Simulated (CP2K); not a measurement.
# C2H3Cl (SMILES C=CCl): B3LYP/6-31G(d) (spherical functions)

What is the vertical singlet–triplet gap of C2H3Cl at B3LYP/6-31G* (spherical functions)? 

The calculation is run with CP2K 2026.2.

7 further runs of the same task are left out: 3 that didn't finish, 4 set aside as unsound or not needed.

**The experiment to reproduce.**

From NIST CCCBDB, for the gas: dipole moment 1.45 D.

The results are compared with them further down.

**1. Starting point**

The species is C2H3Cl (6 atoms), meant as a singlet with charge 0. As SMILES, `C=CCl`. The shape is that of a PBE0-D4/def2-TZVP optimisation.

Bond lengths: C1–C2 1.320 Å, C2–Cl3 1.721 Å, C1–H4 1.083 Å, C1–H5 1.083 Å, C2–H6 1.083 Å. Angles: C1–C2–Cl3 123.5°, C1–C2–H6 123.6°, Cl3–C2–H6 112.9°, C2–C1–H4 122.1°, C2–C1–H5 119.4°, H4–C1–H5 118.4°.

**2. A single-point energy at B3LYP/6-31G(d) (spherical functions)**

The input, job.inp:

```
&FORCE_EVAL
   METHOD Quickstep
   &DFT
      BASIS_SET_FILE_NAME ./6_31gs.basis
      POTENTIAL_FILE_NAME POTENTIAL
      &QS
         METHOD GAPW
         EPS_DEFAULT 1.0E-10
      &END QS
      &MGRID
         CUTOFF 280
         REL_CUTOFF 50
         NGRIDS 4
      &END MGRID
      &POISSON
         PERIODIC NONE
         POISSON_SOLVER MULTIPOLE
      &END POISSON
      &SCF
         SCF_GUESS ATOMIC
         EPS_SCF 1.0E-06
         MAX_SCF 40
         &OT
            MINIMIZER CG
            PRECONDITIONER FULL_SINGLE_INVERSE
            LINESEARCH 3PNT
         &END OT
         &OUTER_SCF
            EPS_SCF 1.0E-06
            MAX_SCF 10
         &END OUTER_SCF
      &END SCF
      &XC
         &XC_FUNCTIONAL
            &HYB_GGA_XC_B3LYP
            &END HYB_GGA_XC_B3LYP
         &END XC_FUNCTIONAL
         &HF
            FRACTION 0.2
            &SCREENING
               EPS_SCHWARZ 1.0E-10
            &END SCREENING
            &MEMORY
               MAX_MEMORY 1050
            &END MEMORY
         &END HF
      &END XC
      &PRINT
         &MOMENTS
            PERIODIC F
            REFERENCE COM
            MAX_MOMENT 1
         &END MOMENTS
         &MO_CUBES
            NLUMO 5
            NHOMO -1
            WRITE_CUBE F
         &END MO_CUBES
         &LOWDIN ON
         &END LOWDIN
         &HIRSHFELD OFF
         &END HIRSHFELD
         &MO_MOLDEN ON
            NDIGITS 8
            NLUMO 5
         &END MO_MOLDEN
      &END PRINT
   &END DFT
   &SUBSYS
      &CELL
         ABC 8.8 9.8 9.2
         PERIODIC NONE
      &END CELL
      &COORD
         C      3.930975     5.283035     4.094835
         C      4.771305     5.069455     5.089845
         Cl     5.290215     3.501475     5.573655
         H      3.509785     4.473285     3.512725
         H      3.648145     6.298525     3.845745
         H      5.206595     5.860315     5.687275
      &END COORD
      &KIND C
         BASIS_SET 6-31Gs
         POTENTIAL ALL
         LEBEDEV_GRID 194
         RADIAL_GRID 100
      &END KIND
      &KIND Cl
         BASIS_SET 6-31Gs
         POTENTIAL ALL
         LEBEDEV_GRID 194
         RADIAL_GRID 100
      &END KIND
      &KIND H
         BASIS_SET 6-31Gs
         POTENTIAL ALL
         LEBEDEV_GRID 194
         RADIAL_GRID 100
      &END KIND
   &END SUBSYS
&END FORCE_EVAL
&GLOBAL
   PROJECT job
   RUN_TYPE ENERGY
   PRINT_LEVEL MEDIUM
&END GLOBAL
```

On the command line:

```console
OMP_NUM_THREADS=1 cp2k.psmp -i job.inp > job.out 2>&1
```

Output:

```text
CP2K| version string:                                       CP2K version 2026.2
[...]
 GLOBAL| Method name                                                        CP2K
[...]
 GLOBAL| Run type                                                         ENERGY
[...]
 DFT| Spin restricted Kohn-Sham (RKS) calculation                            RKS
 DFT| Multiplicity                                                             1
[...]
 DFT| Charge                                                                   0
[...]
 FUNCTIONAL| HYB_GGA_XC_B3LYP:
[...]
 QS| Method:                                                                GAPW
[...]
 QS| Density cutoff [a.u.]:                                                140.0
[...]
 QS| Relative density cutoff [a.u.]:                                        25.0
[...]
                             - Atoms:                                          6
[...]
                             - Spherical basis functions:                     52
[...]
 Number of electrons:                                                         32
[...]
     1 OT CG       0.64E-01    2.2     1.42579990      -514.8410599848 -5.15E+02
[...]
    29 OT CG       0.11E-02    0.8     0.00000099      -538.1794686404 -2.61E-12
  *** SCF run converged in    29 steps ***
[...]
  Overlap energy of the core charge distribution:               0.00000941534344
  Self energy of the core charge distribution:               -261.29934151141987
  Core Hamiltonian energy:                                   -278.70822183661591
  Hartree energy:                                              71.56411284697235
  Exchange-correlation energy:                                 -6.86285699619955
  Hartree-Fock Exchange energy:                                -7.79403876237024
[...]
                     Mulliken Population Analysis
 #  Atom  Element  Kind  Atomic population                           Net charge
       1     C        1          6.288241                             -0.288241
       2     C        1          6.209882                             -0.209882
       3     Cl       2         17.020301                             -0.020301
       4     H        3          0.831192                              0.168808
       5     H        3          0.837716                              0.162284
       6     H        3          0.812668                              0.187332
 # Total charge                             32.000000                 -0.000000
[...]
  Dipole moment [Debye]
    X= -0.5123807E+00 Y=  0.1361475E+01 Z= -0.4941617E+00  Total=      1.5363409
[...]
 HOMO - LUMO gap [eV] :    7.149690
 ENERGY| Total FORCE_EVAL ( QS ) energy [hartree]           -538.179468640376967
[...]
```

Wall time 4.9 min (1 thread of Arm Neoverse V2, shared host); peak memory 0.48 GiB.

**3. The triplet, same level**

The input, job.inp:

```
&GLOBAL
    PROJECT job
    RUN_TYPE ENERGY
    PRINT_LEVEL MEDIUM
&END GLOBAL

&FORCE_EVAL
    METHOD Quickstep
    &DFT
        BASIS_SET_FILE_NAME ./6_31gs.basis
        POTENTIAL_FILE_NAME POTENTIAL
        CHARGE 0
        MULTIPLICITY 3
        UKS T
        ! Quickstep
        &QS
            METHOD GAPW
            EPS_DEFAULT 1.0E-10
        &END QS
        ! real-space grids
        &MGRID
            CUTOFF 280
            REL_CUTOFF 50
            NGRIDS 4
        &END MGRID
        &POISSON
            PERIODIC NONE
            POISSON_SOLVER MULTIPOLE
        &END POISSON
        ! SCF settings
        &SCF
            SCF_GUESS ATOMIC
            EPS_SCF 1.0E-07
            MAX_SCF 150
            ADDED_MOS 5
            &DIAGONALIZATION
                ALGORITHM STANDARD
            &END DIAGONALIZATION
            &MIXING
                METHOD DIRECT_P_MIXING
                ALPHA 0.4
            &END MIXING
        &END SCF
        &XC
            &XC_FUNCTIONAL
                &HYB_GGA_XC_B3LYP
                &END HYB_GGA_XC_B3LYP
            &END XC_FUNCTIONAL
            &HF
                FRACTION 0.2
                &SCREENING
                    EPS_SCHWARZ 1.0E-10
                    SCREEN_ON_INITIAL_P F
                &END SCREENING
                &INTERACTION_POTENTIAL
                    POTENTIAL_TYPE COULOMB
                &END INTERACTION_POTENTIAL
                &MEMORY
                    MAX_MEMORY 1050
                &END MEMORY
            &END HF
        &END XC
        &PRINT
            &MOMENTS
                PERIODIC F
                REFERENCE COM
                MAX_MOMENT 1
            &END MOMENTS
            &MO ON
                ENERGIES T
                OCCUPATION_NUMBERS T
                NDIGITS 6
                &EACH
                    QS_SCF 0
                &END EACH
                ADD_LAST NUMERIC
            &END MO
            &LOWDIN ON
            &END LOWDIN
            &HIRSHFELD OFF
            &END HIRSHFELD
            &MO_MOLDEN ON
                NDIGITS 8
            &END MO_MOLDEN
        &END PRINT
    &END DFT
    ! atoms, cell and kinds
    &SUBSYS
        &CELL
            ABC [angstrom] 8.8 9.8 9.2
            PERIODIC NONE
        &END CELL
        &COORD
            C      3.930975     5.283035     4.094835
            C      4.771305     5.069455     5.089845
            Cl     5.290215     3.501475     5.573655
            H      3.509785     4.473285     3.512725
            H      3.648145     6.298525     3.845745
            H      5.206595     5.860315     5.687275
        &END COORD
        &KIND C
            BASIS_SET 6-31Gs
            POTENTIAL ALL
            LEBEDEV_GRID 194
            RADIAL_GRID 100
        &END KIND
        &KIND Cl
            BASIS_SET 6-31Gs
            POTENTIAL ALL
            LEBEDEV_GRID 194
            RADIAL_GRID 100
        &END KIND
        &KIND H
            BASIS_SET 6-31Gs
            POTENTIAL ALL
            LEBEDEV_GRID 194
            RADIAL_GRID 100
        &END KIND
    &END SUBSYS
&END FORCE_EVAL
```

On the command line:

```console
OMP_NUM_THREADS=1 cp2k.psmp -i job.inp > job.out 2>&1
```

Output:

```text
CP2K| version string:                                       CP2K version 2026.2
[...]
 GLOBAL| Method name                                                        CP2K
[...]
 GLOBAL| Run type                                                         ENERGY
[...]
 DFT| Spin unrestricted (spin-polarized) Kohn-Sham calculation               UKS
 DFT| Multiplicity                                                             3
[...]
 DFT| Charge                                                                   0
[...]
 FUNCTIONAL| HYB_GGA_XC_B3LYP:
[...]
 QS| Method:                                                                GAPW
[...]
 QS| Density cutoff [a.u.]:                                                140.0
[...]
 QS| Relative density cutoff [a.u.]:                                        25.0
[...]
                             - Atoms:                                          6
[...]
                             - Spherical basis functions:                     52
[...]
 Number of electrons:                                                         17
[...]
     1 P_Mix/Diag. 0.40E+00    2.8     0.27226711      -538.6792599020 -5.39E+02
[...]
    18 DIIS/Diag.  0.44E-07    1.5     0.00000001      -538.0200132610  3.41E-13
  *** SCF run converged in    18 steps ***
[...]
  Overlap energy of the core charge distribution:               0.00000941534344
  Self energy of the core charge distribution:               -261.29934151141987
  Core Hamiltonian energy:                                   -278.41810768351320
  Hartree energy:                                              71.44433261740471
  Exchange-correlation energy:                                 -6.89554429377094
  Hartree-Fock Exchange energy:                                -7.81050514648628
[...]
  Ideal and single determinant S**2 :                    2.000000       2.006658
[...]
                     Mulliken Population Analysis
 #  Atom  Element  Kind  Atomic population (alpha,beta) Net charge  Spin moment
       1     C        1         3.704093     2.606522    -0.310615     1.097570
       2     C        1         3.580010     2.659016    -0.239025     0.920994
       3     Cl       2         8.557331     8.413442     0.029227     0.143889
       4     H        3         0.387560     0.442381     0.170058    -0.054821
       5     H        3         0.389512     0.444722     0.165766    -0.055210
       6     H        3         0.381494     0.433916     0.184590    -0.052422
 # Total charge and spin       17.000000    15.000000    -0.000000     2.000000
[...]
  Dipole moment [Debye]
    X= -0.2992778E+00 Y=  0.9576357E+00 Z= -0.2741278E+00  Total=      1.0400862
 ENERGY| Total FORCE_EVAL ( QS ) energy [hartree]           -538.020013260999235
[...]
```

It took 29 s on 1 thread of Arm Neoverse V2, shared host; peak memory 0.57 GiB.

**4. What came out**

Level: B3LYP/6-31G* (spherical functions).

| quantity | value |
| --- | --- |
| singlet: total energy | -538.17947 Eh |
| singlet: dipole moment | 1.54 D |
| singlet: HOMO energy | -7.08 eV |
| singlet: LUMO energy | 0.07 eV |
| singlet: HOMO–LUMO gap | 7.15 eV |
| triplet: total energy | -538.02001 Eh |
| triplet: dipole moment | 1.04 D |
| triplet: HOMO energy (highest over α and β) | -2.88 eV |
| triplet: ⟨S²⟩ | 2.007 |
| vertical energy of the triplet above the singlet | 4.339 eV |

In words: At this shape the triplet lies 4.34 eV (100 kcal/mol) above the singlet. At B3LYP/6-31G*: Experiment gives 1.45 D for the dipole moment (NIST CCCBDB), so the computed value is 0.09 D (6 %) too high.
